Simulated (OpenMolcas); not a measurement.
# OH (SMILES [OH]), step by step

We compute a series of 9 runs (ROHF/3-21G, CASSCF(7,5)/3-21G, CASPT2(7,5)/3-21G, CASPT2[IPEA 0](7,5)/3-21G, SC-NEVPT2(7,5)/3-21G, PC-NEVPT2(7,5)/3-21G, MC-PDFT[tPBE](7,5)/3-21G, MRCI(7,5)/3-21G, and more) of OH. 

Program for the calculation: OpenMolcas 26.06.

1 further run of the same task is left out (set aside as unsound or not needed).

**What is known from experiment.**

The best established values for the free radical concern the A ²Σ⁺–X ²Π transition. Comb-referenced laser-induced fluorescence on a cold molecular beam puts the v = 0 origin of A at 971954529.2 MHz for ¹⁶OH and at 973940524.8 MHz for ¹⁶OD, the latter with errors of 0.021 and 0.062 MHz [1]. These are origins of an effective Hamiltonian written in N². The stretch is softer in A than in X, so zero-point energy lowers the origin by roughly 280 cm⁻¹ in OH and 200 cm⁻¹ in OD relative to the difference between the potential minima.

For OD, a fit to earlier term values gives 32528.873 cm⁻¹, counted from the lowest X level [2]. This is about 42 cm⁻¹ above the beam value because the zero of energy differs.

The rotational constants of A (v = 0) are 508601.5809 ± 0.0053 MHz for OH and 271124.841 ± 0.013 MHz for OD [1]. For X (v = 0), a global fit from earlier work gives 555661.4693 and 296158.6891 MHz [1], while another set based on earlier data has 18.5504 and 9.8831 cm⁻¹ [2]. The two OH values differ by about 0.016 cm⁻¹, probably through the form of the Hamiltonian. The spin-orbit constant of X in OH, also from earlier data, is −139.0746 cm⁻¹ [2].

Hyperfine constants of A (v = 0) come from fits that join the beam lines to earlier splittings. For the proton, b_F is 772.077 ± 0.026 MHz and c is 161.732 ± 0.068 MHz; for the deuteron they are 118.468 ± 0.020 and 24.863 ± 0.056 MHz, with eQq₀ = 0.277 ± 0.026 MHz [1]. The ratios of H to D, near 6.5, are those expected from the nuclear moments.

The D ²Σ⁻ state was measured by vacuum-ultraviolet Fourier-transform absorption in discharges through water vapour and helium. Counted from the lowest X level, its v = 0 and v = 1 origins are 81798.3457 ± 0.0084 and 84361.745 ± 0.033 cm⁻¹ in OH, and 81904.8700 ± 0.0092 and 83813.5024 ± 0.0059 cm⁻¹ in OD [2]. The vibrational intervals are thus 2563.40 and 1908.63 cm⁻¹. In OD, B is 8.22893 ± 0.00045 cm⁻¹ for v = 0 and 8.0568 ± 0.0059 cm⁻¹ for v = 1 [2].

Matrix values are less direct. The OH stretch lies at 3548.5 cm⁻¹ in irradiated, carbon-doped solid argon at 10 K [4]. A harmonic frequency for the free radical should be roughly 190 cm⁻¹ higher, mostly through anharmonicity, with some 20 cm⁻¹ due to the matrix. In solid neon at 7 K, OH from photolysed trace water shows sharp lines at 308 and 283 nm [3], which match the 0–0 and 1–0 bands of A–X.

The most doubtful value for structural comparison is B = 15.201 ± 0.014 cm⁻¹ for D (v = 0) in OH, a locally perturbed level fitted with higher-order terms [2]. It is about two per cent below what mass scaling from OD gives.

Sources

[1] "Precision spectra of $A\, ^2\Sigma^+,v'=0 \leftarrow X\, ^2\Pi_{3/2},v''=0,J''=3/2$ transitions in $^{16}$OH and $^{16}$OD" (2018, arXiv:1805.10194)
[2] "High-resolution one-photon absorption spectroscopy of the $D\,{}^2\Sigma^- \leftarrow X\,{}^2\Pi$ system of radical OH and OD" (2017, arXiv:1709.02509)
[3] "Can neutral and ionized PAHs be carriers of the UV extinction bump and the diffuse interstellar bands?" (2011, arXiv:1108.2972)
[4] "Laboratory experiments on the low temperature formation of carbonaceous grains in the ISM" (2017, arXiv:1710.08445)

The runs below aren't set against these values.

## 1. The molecule

OH has 2 atoms, charge 0, and is taken as a doublet. SMILES: `[OH]`. The O1–H2 distance was set to 1.204 Å, away from the relaxed value.

Bond lengths: O1–H2 1.204 Å.

## 2. A single-point energy at ROHF/3-21G (run 1)

input.xyz reads:

```xyz
2

O      0.617642    -0.197741     0.318638
H     -0.411770     0.131830    -0.212430
```

step1.input reads:

```
* HO Hartree-Fock

&gateway
 baslib
 $CurrDir
 coord
 input.xyz
 basis
 3-21G
 group
 NoSym

&seward

&scf
 uhf
 spin
 2
 prorbitals
 1 1

&rasscf
 fileorb
 $Project.UnaOrb
 spin
 2
 nactel
 1 0 0
 inactive
 4
 ras2
 1
 outorbitals
 Canonical
 orblisting
 Nothing
```

The basis set 3-21G is read from a file made from the Basis Set Exchange's data (not shown).

Command:

```console
$ export MOLCAS_MEM=1860
$ pymolcas step1.input > step1.log
```

Output:

```text
--- Start Module: gateway ---
[...]
--- Stop Module: gateway /rc=_RC_ALL_IS_WELL_ ---
[...]
      Basis functions           11
[...]
--- Start Module: scf ---
[...]
       Convergence after  11 Iterations
[...]
::    Total SCF energy                                -74.9449539390
[...]
      Total spin, S                                     0.5178424902
[...]
--- Stop Module: scf /rc=_RC_ALL_IS_WELL_ ---
--- Start Module: rasscf ---
[...]
      Number of active orbitals                  1
[...]
      Spin quantum number                      0.5
[...]
      Active orbitals                            1
[...]
      Number of CSFs                             1
[...]
      Number of root(s) required                 1
[...]
      Convergence after  6 iterations
[...]
      printout of CI-coefficients larger than  0.05 for root  1
      energy=     -74.942573
      conf/sym  1     Coeff  Weight
             1  u   1.00000 1.00000
      Natural orbitals and occupation numbers for root  1
      sym 1:   1.000000
      ************************************************************************************************************************
      *                                                    Final results                                                     *
[...]
::    RASSCF root number  1 Total energy:    -74.94257297
[...]
      Total electronic charge=    9.000000
      Total            charge=   -0.000000
[...]
      Dipole Moment (debye):
      Origin of the operator (angstrom)=    0.5566   -0.1782    0.2872
                   X= -1.6284E+00               Y=  5.2134E-01               Z= -8.4008E-01           Total=  1.9051E+00
      Quadrupole Moment (debye*angstrom):
[...]
--- Stop Module: rasscf /rc=_RC_ALL_IS_WELL_ ---
[...]
```

Run time: 2.9 s. Hardware: 1 thread of Intel Xeon Platinum 8259CL at 2.50GHz (Skylake/Cascade Lake), shared host; peak memory 0.37 GiB.

## 3. The energy at CASSCF(7,5)/3-21G (run 2)

input.xyz is that of step 2.

step2.inp reads:

```
&GATEWAY
  BasLib=$CurrDir
  Coord=input.xyz
  Basis=3-21G
  Group=NoSym

&SEWARD

&RASSCF
  FileOrb=$CurrDir/step1.RasOrb
  Spin=2
  Nactel=7 0 0
  Inactive=1
  Ras2=5
  OrbListing=Nothing
  OrbAppear=Compact
```

The basis set 3-21G is read from a file made from the Basis Set Exchange's data (not shown).

Command:

```console
$ export MOLCAS_MEM=1860
$ pymolcas step2.inp > step2.log
```

Output:

```text
--- Start Module: gateway ---
[...]
--- Stop Module: gateway /rc=_RC_ALL_IS_WELL_ ---
--- Start Module: seward ---
[...]
      Basis functions           11
--- Stop Module: seward /rc=_RC_ALL_IS_WELL_ ---
[...]
--- Start Module: rasscf ---
[...]
      Number of active orbitals                  5
[...]
      Spin quantum number                      0.5
[...]
      Active orbitals                            5
[...]
      Number of CSFs                            40
[...]
      Number of root(s) required                 1
[...]
      Convergence after  9 iterations
[...]
      printout of CI-coefficients larger than  0.05 for root  1
      energy=     -74.982142
      conf/sym  11111     Coeff  Weight
             1  222u0  -0.98201 0.96434
             8  2u2du  -0.05778 0.00334
            22  202u2  -0.17428 0.03037
      Natural orbitals and occupation numbers for root  1
      sym 1:   1.999052   1.934786   1.999546   1.000000   0.066615
      ************************************************************************************************************************
      *                                                    Final results                                                     *
[...]
::    RASSCF root number  1 Total energy:    -74.98214181
[...]
      Total electronic charge=    9.000000
      Total            charge=   -0.000000
[...]
      Dipole Moment (debye):
      Origin of the operator (angstrom)=    0.5566   -0.1782    0.2872
                   X= -1.3283E+00               Y=  4.2525E-01               Z= -6.8525E-01           Total=  1.5539E+00
      Quadrupole Moment (debye*angstrom):
[...]
--- Stop Module: rasscf /rc=_RC_ALL_IS_WELL_ ---
[...]
```

Run time: 2.6 s. Hardware: 1 thread of Intel Xeon Platinum 8259CL at 2.50GHz (Skylake/Cascade Lake), shared host; peak memory 0.37 GiB.

Runs 3 to 4 aren't shown in full; the table further down has their settings and results.

## 4. The energy at SC-NEVPT2(7,5)/3-21G (run 5)

input.xyz is that of step 3.

step5.input reads:

```
>>> EXPORT MOLCAS_PRINT=2

&GATEWAY
 BasLib = $CurrDir
 Coord = input.xyz
 Basis = 3-21G
 Group = NoSym

&SEWARD

&RASSCF
 FileOrb = $CurrDir/step2.RasOrb
 Spin = 2
 Nactel = 7 0 0
 Inactive = 1
 Ras2 = 5
 OrbListing = Nothing
 OrbAppear = Compact

&CASPT2
 SC-NEVPT2
 Frozen = 1
```

The basis set 3-21G is read from a file made from the Basis Set Exchange's data (not shown).

Command:

```console
$ export MOLCAS_MEM=1860
$ pymolcas step5.input > step5.log
```

Output:

```text
--- Start Module: gateway ---
[...]
--- Stop Module: gateway /rc=_RC_ALL_IS_WELL_ ---
[...]
      Basis functions           11
[...]
--- Start Module: rasscf ---
[...]
      Number of active orbitals                  5
[...]
      Spin quantum number                      0.5
[...]
      Active orbitals                            5
[...]
      Number of CSFs                            40
[...]
      Number of root(s) required                 1
[...]
      Convergence after  4 iterations
[...]
      printout of CI-coefficients larger than  0.05 for root  1
      energy=     -74.982142
      conf/sym  11111     Coeff  Weight
             1  222u0  -0.98201 0.96434
             8  2u2du  -0.05778 0.00334
            22  202u2  -0.17428 0.03037
      Natural orbitals and occupation numbers for root  1
      sym 1:   1.999052   1.934786   1.999546   1.000000   0.066615
      ************************************************************************************************************************
      *                                                    Final results                                                     *
[...]
::    RASSCF root number  1 Total energy:    -74.98214181
[...]
      Total electronic charge=    9.000000
      Total            charge=   -0.000000
[...]
      Dipole Moment (debye):
      Origin of the operator (angstrom)=    0.5566   -0.1782    0.2872
                   X= -1.3283E+00               Y=  4.2525E-01               Z= -6.8525E-01           Total=  1.5539E+00
      Quadrupole Moment (debye*angstrom):
[...]
--- Stop Module: rasscf /rc=_RC_ALL_IS_WELL_ ---
--- Start Module: caspt2 ---
[...]
 ###    WARNING: User changed nr of frozen orbitals.                         ###
 ###############################################################################
[...]
      E2 (Variational):          -0.0580511703
[...]
      E2 (Variational):          -0.0574383711
      Total energy:             -75.0395801786
[...]
      Reference weight:           0.98841
[...]
::    SC-NEVPT2 Root  1     Total energy:    -75.03958018
[...]
--- Stop Module: caspt2 /rc=_RC_ALL_IS_WELL_ ---
[...]
```

It took 2.3 s on 1 thread of Intel Xeon Platinum 8259CL at 2.50GHz (Skylake/Cascade Lake), shared host; peak memory 0.37 GiB.

Runs 6 to 8 aren't shown in full; the table further down has their settings and results.

## 5. A single-point energy at MRACPF(7,5)/3-21G (run 9)

input.xyz is that of step 4.

step9.inp reads:

```
&gateway
baslib=$CurrDir
coord=input.xyz
basis=3-21G
group=NoSym
&seward
&rasscf
fileorb=$CurrDir/step2.RasOrb
spin=2
nactel=7 0 0
inactive=1
ras2=5
orblisting=Nothing
orbappear=Compact
&motra
lumorb
frozen=1
&guga
electrons=7
spin=2
inactive=0
active=5
ciall=1
&mrci
acpf
```

The basis set 3-21G is read from a file made from the Basis Set Exchange's data (not shown).

Command:

```console
$ export MOLCAS_MEM=1860
$ pymolcas step9.inp > step9.log
```

Output:

```text
--- Start Module: gateway ---
[...]
--- Stop Module: gateway /rc=_RC_ALL_IS_WELL_ ---
[...]
      Basis functions           11
[...]
      Number of active orbitals                  5
[...]
      Spin quantum number                      0.5
[...]
      Active orbitals                            5
[...]
      Number of CSFs                            40
[...]
      Number of root(s) required                 1
[...]
      Convergence after  4 iterations
[...]
      printout of CI-coefficients larger than  0.05 for root  1
      energy=     -74.982142
      conf/sym  11111     Coeff  Weight
             1  222u0  -0.98201 0.96434
             8  2u2du  -0.05778 0.00334
            22  202u2  -0.17428 0.03037
      Natural orbitals and occupation numbers for root  1
      sym 1:   1.999052   1.934786   1.999546   1.000000   0.066615
      ************************************************************************************************************************
      *                                                    Final results                                                     *
[...]
::    RASSCF root number  1 Total energy:    -74.98214181
[...]
      Dipole Moment (debye):
      Origin of the operator (angstrom)=    0.5566   -0.1782    0.2872
                   X= -1.3283E+00               Y=  4.2525E-01               Z= -6.8525E-01           Total=  1.5539E+00
      Quadrupole Moment (debye*angstrom):
[...]
      *** WARNING: Default frozen orbitals is overwritten by user input.
      *** Default values:   1
[...]
--- Start Module: guga ---
[...]
--- Stop Module: guga /rc=_RC_ALL_IS_WELL_ ---
--- Start Module: mrci ---
[...]
       USE THE DEFAULT ACPF G-VALUE GFAC=  0.28571428571428570
[...]
    MR ACPF CALCULATION.
[...]
            REFERENCE CI ENERGY:   -74.98214181
[...]
        ACPF CORRELATION ENERGY:    -0.06760480
                    ACPF ENERGY:   -75.04974661
[...]
      Total electronic charge=    9.000000
      Total            charge=   -0.000000
[...]
  ACPF State   1     Total energy:    -75.04974661
[...]
--- Stop Module: mrci /rc=_RC_ALL_IS_WELL_ ---
[...]
```

Wall time 2.5 s (1 thread of Intel Xeon Platinum 8259CL at 2.50GHz (Skylake/Cascade Lake), shared host); peak memory 0.37 GiB.

## 6. All runs side by side

```csv
run,level,active rule,inactive,energy (Eh),dipole moment (D) of the reference,wall time
1,ROHF/3-21G,–,–,-74.942573,1.91,2.9 s
2,"CASSCF(7,5)/3-21G",full valence,1,-74.982142,1.55,2.6 s
3,"CASPT2(7,5)/3-21G",full valence,1,-75.044735,1.55,2.4 s
4,"CASPT2[IPEA 0](7,5)/3-21G",full valence,1,-75.045731,1.55,2.4 s
5,"SC-NEVPT2(7,5)/3-21G",full valence,1,-75.039580,1.55,2.3 s
6,"PC-NEVPT2(7,5)/3-21G",full valence,1,-75.040193,1.55,2.4 s
7,"MC-PDFT[tPBE](7,5)/3-21G",full valence,1,-75.190660,1.55,2.5 s
8,"MRCI(7,5)/3-21G",full valence,1,-75.048991,1.55,2.5 s
9,"MRACPF(7,5)/3-21G",full valence,1,-75.049747,1.55,2.5 s
```

## 7. Outcome

```
                                                quantity         value
                  run 9, MRACPF(7,5)/3-21G: total energy  -75.04975 Eh
run 9, MRACPF(7,5)/3-21G: dipole moment (CASSCF density)        1.55 D
```

In words: Below the ROHF energy at the same shape and in the same basis (3-21G): CASSCF(7,5) -39.6 mEh; CASPT2(7,5) -102.2 mEh; CASPT2[IPEA 0](7,5) -103.2 mEh; SC-NEVPT2(7,5) -97.0 mEh; PC-NEVPT2(7,5) -97.6 mEh; MRCI(7,5) -106.4 mEh. Active-space methods hold only the correlation inside their space unless a perturbation or CI step follows. All runs together took 23 s, the longest 2.9 s.
